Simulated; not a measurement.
# Si2H6O: one molecule under many settings

Aim: run Si2H6O under a spread of inputs, and see what each costs and gives.

Method: the settings change from run to run; program: unnamed code, Gaussian basis.

### Step 1. The geometry

The structure was relaxed beforehand with PBE0-D4 in a triple-zeta def2 set.

SMILES `O[SiH2][SiH3]`, 9 atoms, charge 0, spin multiplicity 1.

Atoms are counted from 1 here; the program's logs count them from 0.

Bond lengths: O1–Si2 1.654 Å, O1–H4 0.958 Å, Si2–Si3 2.348 Å, Si2–H5 1.493 Å, Si2–H6 1.484 Å, Si3–H7 1.489 Å, Si3–H8 1.491 Å, Si3–H9 1.488 Å. Angles: Si2–O1–H4 117.6°, O1–Si2–Si3 112.4°, O1–Si2–H5 111.3°, O1–Si2–H6 105.5°, Si3–Si2–H5 108.5°, Si3–Si2–H6 110.6°, H5–Si2–H6 108.5°, Si2–Si3–H7 110.0°, Si2–Si3–H8 110.1°, Si2–Si3–H9 111.4°, H7–Si3–H8 108.3°, H7–Si3–H9 108.8°, H8–Si3–H9 108.2°.

### Step 2. wB97/def2-TZVP

This run has multiplicity 3, a grid of angular degree 47.

File in.yaml:

```yaml
crystal:
  periodic: [false, false, false]
  atoms:
    - {symbol: O, position_ang: [-1.609011, 1.039912, -0.762026]}
    - {symbol: Si, position_ang: [0.004768, 0.933111, -0.415901]}
    - {symbol: Si, position_ang: [0.544166, -1.038426, 0.738615]}
    - {symbol: H, position_ang: [-1.996565, 0.341446, -1.290755]}
    - {symbol: H, position_ang: [0.830649, 0.994491, -1.657769]}
    - {symbol: H, position_ang: [0.311408, 2.125165, 0.412986]}
    - {symbol: H, position_ang: [2.012905, -1.104762, 0.974460]}
    - {symbol: H, position_ang: [0.146239, -2.228223, -0.066242]}
    - {symbol: H, position_ang: [-0.155958, -1.109114, 2.049534]}
basis:
  gaussian: {orbitals: def2-TZVP, final_grid: {core_spheres: 20, valence_spheres: 16, degree: 47}}
magnetization: {spin_polarized: true, initial_magnetization: 2}
hamiltonian: {xc: {name: wB97}}
```

On the command line:

```sh
$ dft run in.yaml --threads 2 --pin off --events-out ev --progress --plain --max-ram 22528MiB --backend cpu
```

The log of the run:

```text
Functional definition: wB97
  name "wB97"
  cite "Chai & Head-Gordon, J. Chem. Phys. 128, 084106 (2008) doi:10.1063/1.2834918"
  cite "Becke, J. Chem. Phys. 107, 8554 (1997) doi:10.1063/1.475007"
  parameter omega = 0.4/bohr
  parameter cx1 = 1.13116
  parameter cx2 = -2.74915
  parameter cx3 = 12.0900
  parameter cx4 = -5.71642
  parameter css1 = -2.55352
  parameter css2 = 11.8926
  parameter css3 = -26.9452
  parameter css4 = 17.0927
  parameter cos1 = 3.99051
  parameter cos2 = -17.0066
  parameter cos3 = 1.07292
  parameter cos4 = 8.88211
  # The coefficients of nought are those of the uniform gas.
  exchange = spin_sum(e_x_unif_sr(omega)*poly(b97_u_x, 1, cx1, cx2, cx3, cx4)) + exact_x_lr(omega)
  correlation = spin_sum(e_c_pw_same_spin*poly(b97_u_same, 1, css1, css2, css3, css4))
      + integral(e_c_pw_opposite_spin*poly(b97_u_opposite, 1, cos1, cos2, cos3, cos4))
919 factors; their error is unknown
367 factors; integrals over basis functions are off by at most 1.9e-5 eV
mean field evaluation 1: about -17890.9440 eV, gradient 3.5e1 eV
mean field evaluation 2: about -17886.0888 eV, gradient 5.2e1 eV
mean field evaluation 4: about -17895.7128 eV, gradient 1.1e0 eV
mean field evaluation 8: about -17895.7885 eV, gradient 2.2e-1 eV
mean field evaluation 16: about -17895.7776 eV, gradient 1.4e-2 eV
mean field evaluation 32: about -17895.7776 eV, gradient 4.8e-5 eV
mean field -17895.77762581 eV, -657.6576975547 hartree, gradient 1.5e-5 eV, S^2 2.006771; 2 other end points of the search recorded, 0 dependent functions left out
reference -17895.77761756 eV, -657.6576972515 hartree; 22, 20 occupied and 119, 121 virtual orbitals, 919 factors
Total energy: -17895.77761756 eV, -657.6576972515 hartree
```

Run time: 15 s. Hardware: 2 threads of AMD EPYC 7R13, shared host; peak memory 0.46 GiB.

⟨S²⟩ 2.007.

### Step 3. r2SCAN0/def2-TZVP

Options: charge +1, multiplicity 2, restricted open-shell orbitals, density fitting with def2-universal-jkfit.

in.yaml, as its differences from that of step 2:

```diff
@@ -13,4 +13,6 @@
 basis:
-  gaussian: {orbitals: def2-TZVP, final_grid: {core_spheres: 20, valence_spheres: 16, degree: 47}}
-magnetization: {spin_polarized: true, initial_magnetization: 2}
-hamiltonian: {xc: {name: wB97}}
+  gaussian: {orbitals: def2-TZVP, fitting: {mean_field: def2-universal-jkfit}}
+total_charge: 1
+magnetization: {spin_polarized: false, initial_magnetization: 1}
+hamiltonian: {xc: {name: r2SCAN0}}
+output: {forces: true}
```

The command is unchanged.

The log of the run, cut to the lines that bear on the results:

```text
Functional definition: r2SCAN0
  name "r2SCAN0"
  cite "Bursch, Neugebauer, Ehlert & Grimme, J. Chem. Phys. 156, 134105 (2022) doi:10.1063/5.0086040"
  cite "Furness, Kaplan, Ning, Perdew & Sun, J. Phys. Chem. Lett. 11, 8208 (2020) doi:10.1021/acs.jpclett.0c02405"
  cite "Furness, Kaplan, Ning, Perdew & Sun, J. Phys. Chem. Lett. 11, 9248 (2020) doi:10.1021/acs.jpclett.0c03077"
  parent r2scan
[...]
441 factors; integrals over basis functions are off by at most 8.8e-1 eV
[...]
mean field -17889.19577998 eV, -657.4158191817 hartree, gradient 2.6e-5 eV, S^2 0.750000; 2 other end points of the search recorded, 0 dependent functions left out
[...]
reference -17889.19579257 eV, -657.4158196445 hartree; 21, 20 occupied and 120, 121 virtual orbitals, 441 factors
Total energy: -17889.19579257 eV, -657.4158196445 hartree
Atom 0 at    -1.609011     1.039912    -0.762026 Å, force     1.568338    -0.882600     0.818228 eV/Å
Atom 1 at     0.004768     0.933111    -0.415901 Å, force    -1.547550     3.335717    -1.603382 eV/Å
Atom 2 at     0.544166    -1.038426     0.738615 Å, force     0.740041    -3.096756     1.718368 eV/Å
Atom 3 at    -1.996565     0.341446    -1.290755 Å, force    -0.347914     0.068364    -0.381254 eV/Å
Atom 4 at     0.830649     0.994491    -1.657769 Å, force     0.062530    -0.797154     0.120165 eV/Å
Atom 5 at     0.311408     2.125165     0.412986 Å, force     0.012099    -0.507934     0.372622 eV/Å
Atom 6 at     2.012905    -1.104762     0.974460 Å, force    -0.129365     0.663146    -0.367706 eV/Å
Atom 7 at     0.146239    -2.228223    -0.066242 Å, force    -0.169726     0.590951    -0.360398 eV/Å
Atom 8 at    -0.155958    -1.109114     2.049534 Å, force    -0.188453     0.626268    -0.316642 eV/Å
Dipole moment:     0.198481    -0.311943    -0.102022 e Å
```

Run time: 8.5 s. Hardware: 2 threads of AMD EPYC 7R13, shared host.

Largest force 4.012 eV/Å.

### Step 4. BLYP/6-31++G**

Options: atoms shaken by 0.15 Å, D3(BJ) with three-body dispersion.

File in.yaml:

```yaml
crystal:
  periodic: [false, false, false]
  atoms:
    - {symbol: O, position_ang: [-1.885357, 0.987731, -0.623055]}
    - {symbol: Si, position_ang: [-0.061732, 0.934178, -0.320981]}
    - {symbol: Si, position_ang: [0.641024, -0.899818, 0.630392]}
    - {symbol: H, position_ang: [-1.701601, 0.333944, -1.105436]}
    - {symbol: H, position_ang: [0.835713, 1.103731, -1.856624]}
    - {symbol: H, position_ang: [0.199743, 1.813142, 0.226697]}
    - {symbol: H, position_ang: [2.104792, -1.052298, 0.989152]}
    - {symbol: H, position_ang: [0.063195, -2.181976, -0.033474]}
    - {symbol: H, position_ang: [-0.155370, -1.230745, 1.933370]}
basis:
  gaussian: {orbitals: "6-31++G**"}
hamiltonian: {xc: {name: BLYP}, dispersion: d3bjatm}
```

Launched as before.

The log of the run:

```text
Functional definition: BLYP
  name "BLYP"
  cite "Becke, Phys. Rev. A 38, 3098 (1988) doi:10.1103/PhysRevA.38.3098"
  cite "Lee, Yang & Parr, Phys. Rev. B 37, 785 (1988) doi:10.1103/PhysRevB.37.785"
  parameter beta = 0.0042
  parameter a = 0.04918
  parameter b = 0.132
  parameter c = 0.2533
  parameter d = 0.349
  exchange = b88_x(beta = beta)
  correlation = lyp_c(a = a, b = b, c = c, d = d)
1000 factors; their error is unknown
mean field evaluation 1: about -17885.3886 eV, gradient 6.5e1 eV
mean field evaluation 2: about -17798.6339 eV, gradient 1.8e2 eV
mean field evaluation 4: about -17893.3594 eV, gradient 9.9e0 eV
mean field evaluation 8: about -17893.6951 eV, gradient 8.6e-2 eV
mean field evaluation 16: about -17893.6527 eV, gradient 7.9e-5 eV
mean field -17893.65270155 eV, -657.5796080286 hartree, gradient 7.9e-5 eV, S^2 0.000000; 0 other end points of the search recorded, 0 dependent functions left out
reference -17893.65317366 eV, -657.5796253783 hartree; 21, 21 occupied and 80, 80 virtual orbitals, 1000 factors
Total energy: -17894.04082284 eV, -657.5938712227 hartree
```

It took 1.7 s on 2 threads of AMD EPYC 7R13, shared host.

### Step 5. LC-wPBE/aug-cc-pVDZ

Options: coordinates scaled by 0.96, a grid of angular degree 11.

File in.yaml:

```yaml
crystal:
  periodic: [false, false, false]
  atoms:
    - {symbol: O, position_ang: [-1.544651, 0.998315, -0.731545]}
    - {symbol: Si, position_ang: [0.004577, 0.895786, -0.399265]}
    - {symbol: Si, position_ang: [0.522400, -0.996888, 0.709070]}
    - {symbol: H, position_ang: [-1.916703, 0.327788, -1.239124]}
    - {symbol: H, position_ang: [0.797423, 0.954711, -1.591459]}
    - {symbol: H, position_ang: [0.298951, 2.040158, 0.396467]}
    - {symbol: H, position_ang: [1.932389, -1.060572, 0.935481]}
    - {symbol: H, position_ang: [0.140389, -2.139094, -0.063593]}
    - {symbol: H, position_ang: [-0.149720, -1.064749, 1.967553]}
basis:
  gaussian: {orbitals: aug-cc-pVDZ, final_grid: {core_spheres: 5, valence_spheres: 4, degree: 11}}
hamiltonian: {xc: {name: LC-wPBE}}
output: {forces: true}
```

Same command.

The log of the run, cut to the lines that bear on the results:

```text
Functional definition: LC-wPBE
  name "LC-wPBE"
  cite "Vydrov & Scuseria, J. Chem. Phys. 125, 234109 (2006) doi:10.1063/1.2409292"
  cite "Heyd & Scuseria, J. Chem. Phys. 120, 7274 (2004) doi:10.1063/1.1668634"
  cite "Ernzerhof & Perdew, J. Chem. Phys. 109, 3313 (1998) doi:10.1063/1.476928"
  cite "Perdew, Burke & Ernzerhof, Phys. Rev. Lett. 77, 3865 (1996) doi:10.1103/PhysRevLett.77.3865"
  parent pbe
[...]
1225 factors; their error is unknown
623 factors; integrals over basis functions are off by at most 1.0e-5 eV
[...]
mean field -17894.26152048 eV, -657.6019817114 hartree, gradient 1.5e-5 eV, S^2 0.000000; 0 other end points of the search recorded, 0 dependent functions left out
[...]
reference -17894.26152048 eV, -657.6019817117 hartree; 21, 21 occupied and 110, 110 virtual orbitals, 1225 factors
Total energy: -17894.26152048 eV, -657.6019817117 hartree
Atom 0 at    -1.544651     0.998315    -0.731545 Å, force    -3.096282     1.851385     0.256480 eV/Å
Atom 1 at     0.004577     0.895786    -0.399265 Å, force     2.751578    -0.325811     0.802875 eV/Å
Atom 2 at     0.522400    -0.996888     0.709070 Å, force    -0.017829     0.159030    -0.078472 eV/Å
Atom 3 at    -1.916703     0.327788    -1.239124 Å, force    -1.153965    -1.669281    -1.302035 eV/Å
Atom 4 at     0.797423     0.954711    -1.591459 Å, force     0.799174     0.064561    -1.189284 eV/Å
Atom 5 at     0.298951     2.040158     0.396467 Å, force     0.363602     1.156118     0.807890 eV/Å
Atom 6 at     1.932389    -1.060572     0.935481 Å, force     1.389358    -0.064890     0.211944 eV/Å
Atom 7 at     0.140389    -2.139094    -0.063593 Å, force    -0.371321    -1.110759    -0.755240 eV/Å
Atom 8 at    -0.149720    -1.064749     1.967553 Å, force    -0.664314    -0.060353     1.245842 eV/Å
Dipole moment:    -0.024195    -0.199208    -0.143968 e Å
```

It took 1.9 s on 2 threads of AMD EPYC 7R13, shared host.

Largest force 3.617 eV/Å, dipole 1.19 D.

### Step 6. wB97M-V/pcseg-2

This run has high accuracy.

File in.yaml:

```yaml
crystal:
  periodic: [false, false, false]
  atoms:
    - {symbol: O, position_ang: [-1.609011, 1.039912, -0.762026]}
    - {symbol: Si, position_ang: [0.004768, 0.933111, -0.415901]}
    - {symbol: Si, position_ang: [0.544166, -1.038426, 0.738615]}
    - {symbol: H, position_ang: [-1.996565, 0.341446, -1.290755]}
    - {symbol: H, position_ang: [0.830649, 0.994491, -1.657769]}
    - {symbol: H, position_ang: [0.311408, 2.125165, 0.412986]}
    - {symbol: H, position_ang: [2.012905, -1.104762, 0.974460]}
    - {symbol: H, position_ang: [0.146239, -2.228223, -0.066242]}
    - {symbol: H, position_ang: [-0.155958, -1.109114, 2.049534]}
basis:
  gaussian: {orbitals: pcseg-2}
hamiltonian: {xc: {name: wB97M-V}}
accuracy: high
output: {forces: true}
```

The command is unchanged.

The log of the run, cut to the lines that bear on the results:

```text
Functional definition: wB97M-V
  name "wB97M-V"
  cite "Mardirossian & Head-Gordon, J. Chem. Phys. 144, 214110 (2016) doi:10.1063/1.4952647"
  cite "Becke, J. Chem. Phys. 107, 8554 (1997) doi:10.1063/1.475007"
  cite "Vydrov & Van Voorhis, J. Chem. Phys. 133, 244103 (2010) doi:10.1063/1.3521275"
  # Of w^i u^j: cxij and so on, Table III.
[...]
  gx(w, u) = 1 - cx + cx01*u + cx10*w
  gss(w, u) = css00 + css04*u^4 + css10*w + css20*w^2 + css43*w^4*u^3
  gos(w, u) = cos00 + cos10*w + (cos20 + cos21*u)*w^2 + (cos60 + cos61*u)*w^6
[...]
      + integral(e_c_pw_mod_opposite_spin*gos(b97_w_opposite, b97_u_opposite)) + vv10(b, c)
3290 factors; integrals over basis functions are off by at most 2.6e-8 eV
451 factors; integrals over basis functions are off by at most 2.2e-9 eV
[...]
Total energy: -17900.09486372 eV, -657.8163531216 hartree
Atom 0 at    -1.609011     1.039912    -0.762026 Å, force    -0.068594    -0.094741    -0.064148 eV/Å
Atom 1 at     0.004768     0.933111    -0.415901 Å, force     0.218247     0.125325     0.030149 eV/Å
Atom 2 at     0.544166    -1.038426     0.738615 Å, force     0.022717    -0.095974     0.054483 eV/Å
Atom 3 at    -1.996565     0.341446    -1.290755 Å, force    -0.006025     0.066773     0.031061 eV/Å
Atom 4 at     0.830649     0.994491    -1.657769 Å, force    -0.096364    -0.017363     0.140119 eV/Å
Atom 5 at     0.311408     2.125165     0.412986 Å, force    -0.026640    -0.148238    -0.095438 eV/Å
Atom 6 at     2.012905    -1.104762     0.974460 Å, force    -0.166241     0.014312    -0.029745 eV/Å
Atom 7 at     0.146239    -2.228223    -0.066242 Å, force     0.042876     0.136498     0.085451 eV/Å
Atom 8 at    -0.155958    -1.109114     2.049534 Å, force     0.080023     0.013408    -0.151932 eV/Å
Dipole moment:     0.002653    -0.205562    -0.149308 e Å
```

It took 44 s on 2 threads of AMD EPYC 7R13, shared host; peak memory 1.3 GiB.

Largest force 0.253 eV/Å, dipole 1.22 D.

(Part 1 of 2 ends here.)
